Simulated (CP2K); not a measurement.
# SiS (SMILES [Si-]#[S+]), step by step

Wanted: a structure relaxation (PM6), then vibrational wavenumbers of SiS. 

The results are computed with CP2K 2026.2.

4 further runs of the same task are left out: 1 that didn't finish, 3 set aside as unsound or not needed.

**Experimental background.**

From Huber and Herzberg, Constants of Diatomic Molecules, for the gas: bond length 1.92932 Å; harmonic wavenumber 749.64 cm⁻¹.

The results are compared with them further down.

## 1. The structure to begin with

SiS: 2 atoms, total charge 0, spin state singlet. SMILES: `[Si-]#[S+]`. The bond length is the measured one. The run starts from this shape.

Bond lengths: Si1–S2 1.929 Å.

## 2. A structure relaxation at PM6 (run 1)

calc.inp

```
&FORCE_EVAL
  METHOD Quickstep
  &DFT
    CHARGE 0
    MULTIPLICITY 1
    &QS
      METHOD PM6
      EPS_DEFAULT 1.0E-10
      &SE
        &COULOMB
          CUTOFF [angstrom] 50
          RC_RANGE [angstrom] 0
        &END COULOMB
        &EXCHANGE
          CUTOFF [angstrom] 50
          RC_RANGE [angstrom] 0
        &END EXCHANGE
      &END SE
    &END QS
    &POISSON
      PERIODIC NONE
      POISSON_SOLVER ANALYTIC
    &END POISSON
    &SCF
      SCF_GUESS ATOMIC
      EPS_SCF 1.0E-07
      MAX_SCF 100
      ADDED_MOS 2
      &DIAGONALIZATION
        ALGORITHM STANDARD
      &END DIAGONALIZATION
      &MIXING
        METHOD DIRECT_P_MIXING
        ALPHA 0.4
      &END MIXING
    &END SCF
    &PRINT
      &MOMENTS
        PERIODIC F
        REFERENCE COM
        MAX_MOMENT 1
      &END MOMENTS
      &MULLIKEN OFF
      &END MULLIKEN
      &HIRSHFELD OFF
      &END HIRSHFELD
    &END PRINT
  &END DFT
  &SUBSYS
    &CELL
      ABC [angstrom] 10 10 11.9
      PERIODIC NONE
    &END CELL
    &COORD
      Si     5.000000     5.000000     4.985340
      S      5.000000     5.000000     6.914660
    &END COORD
  &END SUBSYS
&END FORCE_EVAL

&MOTION
  &GEO_OPT
    OPTIMIZER BFGS
    MAX_ITER 100
    MAX_FORCE 1.0E-04
    RMS_FORCE 6.7E-05
  &END GEO_OPT
  &PRINT
    &TRAJECTORY
      &EACH
        GEO_OPT 1
      &END EACH
    &END TRAJECTORY
    &FORCES ON
      &EACH
        GEO_OPT 1
      &END EACH
    &END FORCES
    &RESTART OFF
    &END RESTART
    &RESTART_HISTORY OFF
    &END RESTART_HISTORY
  &END PRINT
&END MOTION

&GLOBAL
  PROJECT_NAME calc
  RUN_TYPE GEO_OPT
  PRINT_LEVEL LOW
&END GLOBAL
```

Launch:

```sh
$ OMP_NUM_THREADS=1 cp2k.psmp -i calc.inp -o calc.out
```

The log of the run:

```text
CP2K| version string:                                       CP2K version 2026.2
[...]
 GLOBAL| Method name                                                        CP2K
[...]
 GLOBAL| Run type                                                        GEO_OPT
[...]
                             - Atoms:                                          2
[...]
                             - Spherical basis functions:                     18
[...]
 Number of electrons:                                                         10
[...]
     1 P_Mix/Diag. 0.40E+00    0.0     0.96210859        -7.7049375050 -7.70E+00
[...]
  *** SCF run converged in    27 steps ***
[...]
 ENERGY| Total FORCE_EVAL ( QS ) energy [hartree]             -9.004217117759563
[...]
 OPT| Step number                                                              0
[...]
 OPT| Total energy [hartree]                                       -9.0042171178
[...]
 OPT| Step number                                                              2
[...]
 OPT| Total energy [hartree]                                       -9.0069704716
[...]
 OPT| Step number                                                              3
[...]
 OPT| Total energy [hartree]                                       -9.0069713827
[...]
 ***                    GEOMETRY OPTIMIZATION COMPLETED                      ***
[...]
    15 DIIS/Diag.  0.35E-07    0.0     0.00000007        -9.0069713827 -1.07E-14
  *** SCF run converged in    15 steps ***
  Core-core repulsion energy [eV]:                            121.05226989363837
  Core Hamiltonian energy [eV]:                              -368.45767532559563
  Two-electron integral energy [eV]:                            4.62649950722709
  Electronic energy [eV]:                                    -366.14442557198208
  Total energy [eV]:                                         -245.09215567834369
  Atomic reference energy [eV]:                               247.75089817947250
  Heat of formation [kcal/mol]:                                61.31206347772674
[...]
 SE_DIPOLE| Moment [Debye]         -0.00000000      -0.00000000       3.76648928
 SE_DIPOLE| Derivative [a.u.]       0.00000000       0.00000000       0.00000000
 ENERGY| Total FORCE_EVAL ( QS ) energy [hartree]             -9.006971382651358
[...]
```

Wall time 0.54 s (1 thread of Arm Neoverse N1, shared host); peak memory 0.14 GiB.

Steps, from the record of the run:

```
step  energy from the first frame kept (eV)  largest force (eV/Å)
   1                                 0.0000                0.2641
   2                                -0.0014                0.0344
   3                                -0.0014                0.0007
   4                                -0.0014                0.0007
```

After the run. Bond lengths: Si1–S2 2.005 Å.

## 3. Vibrational wavenumbers at PM6 (run 2)

molecule.xyz

```xyz
2

Si     5.000000     5.000000     4.947490
S      5.000000     5.000000     6.952510
```

calc.py

```python
import numpy as np
from ase.io import read
from ase.calculators.cp2k import CP2K
from ase.vibrations import Vibrations
from ase.thermochemistry import IdealGasThermo

atoms = read("molecule.xyz")
atoms.set_cell([10.0, 10.0, 12.0])
atoms.center()
cp2k_input = """
&FORCE_EVAL
  METHOD Quickstep
  &DFT
    # Quickstep
    &QS
      METHOD PM6
      EPS_DEFAULT 1.0E-10
      &SE
        &COULOMB
          CUTOFF [angstrom] 50
          RC_RANGE [angstrom] 0
        &END COULOMB
        &EXCHANGE
          CUTOFF [angstrom] 50
          RC_RANGE [angstrom] 0
        &END EXCHANGE
      &END SE
    &END QS
    # cluster boundary conditions
    &POISSON
      PERIODIC NONE
      POISSON_SOLVER ANALYTIC
    &END POISSON
    # SCF settings
    &SCF
      SCF_GUESS ATOMIC
      EPS_SCF 1.0E-08
      MAX_SCF 100
      ADDED_MOS 2
      &DIAGONALIZATION
        ALGORITHM STANDARD
      &END DIAGONALIZATION
      &MIXING
        METHOD DIRECT_P_MIXING
        ALPHA 0.4
      &END MIXING
    &END SCF
    # extra output
    &PRINT
      &MOMENTS
        PERIODIC F
        REFERENCE COM
        MAX_MOMENT 1
      &END MOMENTS
      &MULLIKEN OFF
      &END MULLIKEN
      &HIRSHFELD OFF
      &END HIRSHFELD
    &END PRINT
  &END DFT
  &SUBSYS
  &END SUBSYS
&END FORCE_EVAL
"""
calc = CP2K(command="cp2k.psmp -s", label="gas", inp=cp2k_input, basis_set=None, basis_set_file=None, potential_file=None, pseudo_potential=None, xc=None, cutoff=None, max_scf=None, charge=None, uks=False,
            force_eval_method=None, print_level="LOW", poisson_solver=None, stress_tensor=False)
atoms.calc = calc
energy = atoms.get_potential_energy()
print(f"energy {energy:.6f} eV")
vib = Vibrations(atoms, delta=0.01)
vib.run()
vib.summary()
modes = vib.get_energies()[-1:]
thermo = IdealGasThermo(vib_energies=modes, potentialenergy=energy, atoms=atoms, geometry="linear", symmetrynumber=1, spin=0, ignore_imag_modes=True)
thermo.get_gibbs_energy(temperature=298.15, pressure=101325.0)
```

Launch:

```sh
$ OMP_NUM_THREADS=1 python calc.py
```

The log of the run:

```text
energy -245.092156 eV
---------------------
  #    meV     cm^-1
---------------------
  0    0.1i      0.8i
  1    0.1i      0.8i
  2    0.0       0.0
  3    0.0       0.0
  4    0.0       0.1
  5   81.4     656.8
---------------------
Zero-point energy: 0.041 eV
Enthalpy components at T = 298.15 K:
===============================
Enthalpy components at T = 298.15 K:
===============================
E_pot               -245.092 eV
E_ZPE                  0.041 eV
Cv_trans (0->T)        0.039 eV
Cv_rot (0->T)          0.026 eV
Cv_vib (0->T)          0.004 eV
-------------------------------
U                   -244.984 eV
===============================
(C_v -> C_p)           0.026 eV
-------------------------------
H                   -244.958 eV
===============================

Entropy components at T = 298.15 K and P = 101325.0 Pa:
=================================================
{"":15s}{"S":13s}     {"T*S:13s}
S_trans (1 bar)    0.0016578 eV/K        0.494 eV
S_rot              0.0006555 eV/K        0.195 eV
S_elec             0.0000000 eV/K        0.000 eV
S_vib              0.0000157 eV/K        0.005 eV
S (1 bar -> P)    -0.0000011 eV/K       -0.000 eV
-------------------------------------------------
S                  0.0023278 eV/K        0.694 eV
=================================================

Free energy components at T = 298.15 K and P = 101325.0 Pa:
=======================
    H       -244.958 eV
 -T*S         -0.694 eV
-----------------------
    G       -245.652 eV
=======================
```

gas.out:

```text
CP2K| version string:                                       CP2K version 2026.2
 CP2K| Input file name                                                   gas.inp

[... 19 lines left out ...]
 *** WARNING in qs_kind_types.F:2264 :: Information provided in the input ***
[... 106 lines left out ...]
 SE_DIPOLE| Moment [a.u.]           0.00000000      -0.00000000       1.48185265
[... 72 lines left out ...]
  Heat of formation [kcal/mol]:                                61.31206324712493
[... 66 lines left out ...]
  *** SCF run converged in    44 steps ***
[... 14 lines left out ...]
 SE_DIPOLE| Derivative [a.u.]       0.00000000       0.00000000       0.00000000
[... 72 lines left out ...]
 SE_DIPOLE| Moment [a.u.]           0.00000002       0.00739080       1.48187135
[... 70 lines left out ...]
  Heat of formation [kcal/mol]:                                61.31206324712159
[... 1 line left out ...]
 SE_DIPOLE| Dipole type                                             non-periodic
 SE_DIPOLE| Moment [a.u.]          -0.00000001      -0.00739079       1.48187135
 SE_DIPOLE| Moment [Debye]         -0.00000004      -0.01878552       3.76654090
 SE_DIPOLE| Derivative [a.u.]       0.00000000       0.00000000       0.00000000

 ENERGY| Total FORCE_EVAL ( QS ) energy [hartree]             -9.006971383018847

 Extrapolation method: ASPC

 Number of electrons:                                                         10
 Number of occupied orbitals:                                                  5
 Number of molecular orbitals:                                                 7

 Number of orbital functions:                                                 18
 Number of independent orbital functions:                                     18

 SCF WAVEFUNCTION OPTIMIZATION

  Step     Update method      Time    Convergence         Total energy    Change
  ------------------------------------------------------------------------------
     1 P_Mix/Diag. 0.40E+00    0.0     0.01815879        -9.0062397240 -9.01E+00
     2 P_Mix/Diag. 0.40E+00    0.0     0.01499024        -9.0064143462 -1.75E-04
     3 DIIS/Diag.  0.11E
```

Wall time 3 s (1 thread of Arm Neoverse N1, shared host); peak memory 0.14 GiB.

## 4. Results

| quantity | value |
| --- | --- |
| run 1, PM6: total energy at the end | -9.00697 Eh |
| run 1, PM6: dipole moment | 3.77 D |
| run 1, PM6: bond length | 2.005 Å |
| run 1, PM6: heat of formation | 61.3 kcal/mol |
| run 2, PM6: harmonic wavenumber | 657 cm⁻¹ |
| run 2, PM6: zero-point energy | 4.0 kJ/mol |
| run 2, PM6: ideal-gas entropy at 298.15 K (symmetry number 1 as used) | 53.7 cal/(mol K) |

**Reading.** The optimisation (run 1, PM6) took 3 steps. The one mode (run 2, PM6) is real, so the shape is a minimum at this level. Experiment gives 750 cm⁻¹ for the harmonic wavenumber (Huber and Herzberg, Constants of Diatomic Molecules), so the computed value is 93 cm⁻¹ (12 %) too low.
